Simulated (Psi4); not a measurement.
# CCSD(T)/def2-SVP (density fitting with cc-pvtz-jkfit, sweep point 4) run of O3 (ozone)

Aim: the vertical ionisation energy of O3 (ozone) at CCSD(T)/def2-SVP (density fitting with cc-pvtz-jkfit, sweep point 4), from 2 runs. 

The results are computed with Psi4 1.11.

2 further runs of the same task are left out: 2 set aside as unsound or not needed.

**Experimental background.**

Q: Where does the antisymmetric stretch lie?
A: Infrared absorption in solid neon puts ν₃ at 1039 cm⁻¹ at 6.3 K [2] and at 1040.0 cm⁻¹ at 6.5 K [3]. Ozone formed when fragments of H₂O were deposited on a substrate at 10 K absorbs at 1040 cm⁻¹ [1]. These values agree within 1 cm⁻¹, although the surroundings differ.

Q: And the symmetric stretch?
A: A weak band at 1107 cm⁻¹, seen in neon at 6.3 K after laser vaporization of amorphous Mg₂SiO₄, is assigned to ν₁; the ν₁ + ν₃ combination was not seen [2].

Q: Can these bands be compared with harmonic frequencies?
A: Not directly. They are anharmonic fundamentals, and the harmonic values lie higher, by some 50 cm⁻¹ for ν₃ and 30 cm⁻¹ for ν₁.

Q: What are the rotational constants?
A: For gaseous ¹⁷O₃, high-resolution infrared spectra give A = 3.2955, B = 0.4154 and C = 0.3682 cm⁻¹ [4]. For ¹⁶O₃ the same paper quotes 3.5000, 0.4413 and 0.3909 cm⁻¹ from earlier work [4]. Both sets belong to the (001) state, with one quantum in ν₃, and so describe neither the ground state nor the equilibrium geometry. The heavier isotope accounts for the smaller constants of ¹⁷O₃.

Q: Where is the strong ultraviolet absorption?
A: The Hartley band was found at 257 nm in ozone ice, made at 22 K by irradiating a 1:1 mixture of solid O₂ and N₂ with 1 keV electrons [5]. This is a value for a molecular solid, not for the free molecule.

Sources

[1] "Water Formation through a Quantum Tunneling Surface Reaction, OH + H2, at 10 K" (2012, arXiv:1202.1035)
[2] "Cold condensation of dust in the ISM" (2015, arXiv:1502.00388)
[3] "Separate silicate and carbonaceous solids formed from mixed atomic and molecular species diffusing in neon ice" (2020, arXiv:2002.10728)
[4] "High Resolution Infrared Spectroscopy in Support of Ozone Atmospheric Monitoring and Validation of the Potential Energy Function" (2022, doi:10.3390/molecules27030911)
[5] "Vacuum ultraviolet photoabsorption spectroscopy of space-related ices: 1 keV electron irradiation of nitrogen- and oxygen-rich ices" (2020, arXiv:2008.01783)

The runs below aren't set against these values.

## 1. The molecule

O3 has 3 atoms, charge 0, and is taken as a singlet. SMILES: `O=[O+][O-]`. The coordinates come from a PBE0-D4/def2-TZVP relaxation.

Bond lengths: O1–O2 1.238 Å, O2–O3 1.238 Å. Angles: O1–O2–O3 118.4°.

## 2. The energy at CCSD(T)/def2-SVP (density fitting with cc-pvtz-jkfit, sweep point 4)

The input, o3.in:

```
memory 1600 MB

molecule system {
  0 1
  O      0.848700    -0.535900     0.409500
  O     -0.228900    -0.317600    -0.159400
  O     -0.619800     0.853500    -0.250100
  symmetry c1
}

set globals {
  basis           def2-SVP
  puream          true
  scf_type        df
  num_frozen_docc 3
  df_basis_scf    cc-pvtz-jkfit
}

energy_value, wavefunction = energy('ccsd(t)', return_wfn=True)
```

The run is started by

```
$ psi4 -i o3.in -o o3.out -n 1
```

o3.out, shortened:

```text
[...]
  Running in c1 symmetry.
[...]
  Nuclear repulsion =   70.641648328371076
[...]
  Multiplicity = 1
[...]
  Nalpha       = 12
  Nbeta        = 12
[...]
    Number of basis functions: 42
[...]
   @DF-RHF iter   1:  -223.90118494971153   -3.76061e-01   1.60564e-02 ADIIS/DIIS
[...]
   @DF-RHF iter  13:  -224.06892319216689   -1.22213e-12   3.15591e-09 DIIS
[...]
    Orbital Energies [Eh]
    ---------------------
    Doubly Occupied:
       1A    -20.910790     2A    -20.695319     3A    -20.695187
       4A     -1.779945     5A     -1.447204     6A     -1.060718
       7A     -0.851550     8A     -0.811505     9A     -0.808064
      10A     -0.567842    11A     -0.547932    12A     -0.491645
[...]
  @DF-RHF Final Energy:  -224.06892319216689
   => Energetics <=
    Nuclear Repulsion Energy =             70.6416483283710761
    One-Electron Energy =                -448.0857436912028788
    Two-Electron Energy =                 153.3751721706649391
    Total Energy =                       -224.0689231921668920
[...]
 Multipole Moments:
 ------------------------------------------------------------------------------------
     Multipole            Electronic (a.u.)      Nuclear  (a.u.)        Total (a.u.)
 ------------------------------------------------------------------------------------
 L = 1.  Multiply by 2.5417464519 to convert [e a0] to [Debye]
 Dipole X            :         -0.2134990            0.0000000           -0.2134990
 Dipole Y            :         -0.2454824           -0.0000000           -0.2454824
 Dipole Z            :          0.0000000            0.0000000            0.0000000
 Magnitude           :                                                    0.3253359
[...]
      * MP2 total energy                      = -224.687480810868578
[...]
      * CCSD total energy                     = -224.668458502826212
[...]
      * CCSD(T) total energy                  = -224.698654798672123
[...]
```

Run time: 11 s. Hardware: 1 thread of AMD EPYC 7R43 (Zen 3), shared host; peak memory 0.19 GiB.

## 3. The doublet cation at the same level

The input, calc.dat:

```
memory 1.6 GB

molecule {
  1 2
  O      0.848700    -0.535900     0.409500
  O     -0.228900    -0.317600    -0.159400
  O     -0.619800     0.853500    -0.250100
  units angstrom
  symmetry c1
}

set basis def2-SVP
set reference uhf
set puream true
set scf_type df
set num_frozen_docc 3
set df_basis_scf cc-pvtz-jkfit
set maxiter 150

E, wfn = energy('ccsd(t)', return_wfn=True)
print_variables()
```

The run is started by

```
$ psi4 calc.dat calc.out -n 1
```

calc.out, shortened:

```text
[...]
  Running in c1 symmetry.
[...]
  Nuclear repulsion =   70.641648328371076
[...]
  Multiplicity = 2
[...]
  Nalpha       = 12
  Nbeta        = 11
[...]
    Number of basis functions: 42
[...]
   @DF-UHF iter   1:  -223.29021553521844    2.34909e-01   2.00653e-02 ADIIS/DIIS
[...]
   @DF-UHF iter  33:  -223.57451688781612   -7.95808e-13   9.91003e-09 DIIS
[...]
   @S^2 Observed:                8.079506552E-01
[...]
    Orbital Energies [Eh]
    ---------------------
    Alpha Occupied:
       1A    -21.339875     2A    -21.147243     3A    -21.147103
       4A     -2.195164     5A     -1.876360     6A     -1.482926
       7A     -1.265897     8A     -1.225871     9A     -1.196328
      10A     -1.008581    11A     -1.003936    12A     -0.901901
    Alpha Virtual:
      13A     -0.423985    14A     -0.037630    15A      0.053081
      16A      0.530447    17A      0.664560    18A      0.703893
      19A      0.707257    20A      0.765707    21A      0.786634
      22A      0.851445    23A      0.872180    24A      0.894075
      25A      0.956299    26A      1.076685    27A      1.113809
[...]
  @DF-UHF Final Energy:  -223.57451688781612
   => Energetics <=
    Nuclear Repulsion Energy =             70.6416483283710761
    One-Electron Energy =                -438.4619993071113413
    Two-Electron Energy =                 144.2458340909241770
    Total Energy =                       -223.5745168878161167
  UHF NO Occupations:
  HONO-2 :   10  A 1.9966558
  HONO-1 :   11  A 1.9770409
[...]
 Multipole Moments:
 ------------------------------------------------------------------------------------
     Multipole            Electronic (a.u.)      Nuclear  (a.u.)        Total (a.u.)
 ------------------------------------------------------------------------------------
 L = 1.  Multiply by 2.5417464519 to convert [e a0] to [Debye]
 Dipole X            :         -0.0744896            0.0000000           -0.0744896
 Dipole Y            :         -0.0856319           -0.0000000           -0.0856319
 Dipole Z            :         -0.0000000            0.0000000           -0.0000000
 Magnitude           :                                                    0.1134968
[...]
      * MP2 total energy                      = -224.251850194608352
[...]
      * CCSD total energy                     = -224.199394332243003
[...]
      * CCSD(T) total energy                     = -224.243299223736415
[...]
```

Wall time 19 s (1 thread of AMD EPYC 7R43 (Zen 3), shared host); peak memory 0.2 GiB.

## 4. What came out

At CCSD(T)/def2-SVP (density fitting with cc-pvtz-jkfit, sweep point 4), 3 core orbitals frozen:

| quantity | value |
| --- | --- |
| singlet O3: total energy | -224.69865 Eh |
| singlet O3: HOMO energy (Hartree–Fock orbitals) | -13.38 eV |
| singlet O3: LUMO energy (Hartree–Fock orbitals) | -0.85 eV |
| singlet O3: HOMO–LUMO gap (Hartree–Fock orbitals) | 12.53 eV |
| singlet O3: correlation energy (3 core orbitals frozen) | -629.6 mEh |
| singlet O3: (T) correction | -30.20 mEh |
| singlet O3: T1 diagnostic | 0.024 |
| doublet cation: total energy | -224.24330 Eh |
| doublet cation: HOMO energy (Hartree–Fock orbitals) (highest over α and β) | -22.33 eV |
| doublet cation: LUMO energy (Hartree–Fock orbitals) (lowest over α and β) | -11.99 eV |
| doublet cation: correlation energy (3 core orbitals frozen) | -668.7 mEh |
| doublet cation: (T) correction | -43.90 mEh |
| doublet cation: ⟨S²⟩ of the reference determinant | 0.808 |
| doublet cation: T1 diagnostic | 0.047 |
| vertical ionisation energy (to the doublet cation) | 12.391 eV |

In words: The vertical ionisation energy comes to 12.39 eV (286 kcal/mol). The T1 diagnostic (singlet O3) of 0.024 is above the customary mark for such species, so a single reference may not serve. The triples (singlet O3) make up 4.8 % of the correlation energy. The T1 diagnostic (doublet cation) of 0.047 is above the customary mark for such species, so a single reference may not serve. The triples (doublet cation) make up 6.6 % of the correlation energy.
